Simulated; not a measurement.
In r²SCAN+D4 (plane waves, PAW), Pb in the fcc (Cu type) structure (Fm-3m) relaxes to a = 4.971 Å. Pb has 12 nearest neighbours from 3.52 Å (cuboctahedral).

Electronic character: metallic (no gap).

Measured, for comparison: a (Å) 4.902 [static lattice; 0 K; as given in Gábor I. Csonka, John P. Perdew, Adrienn Ruzsinszky et al., Physical Review B (2009), arXiv:0903.4037] against 4.971. The calculation is for a static lattice.

The r²SCAN+D4 relaxation kept the symmetry of its start. The pairwise dispersion correction was not fitted to metals. Spin–orbit coupling is left out wherever it is not named.

Potentials: the later of the program's two PAW sets.
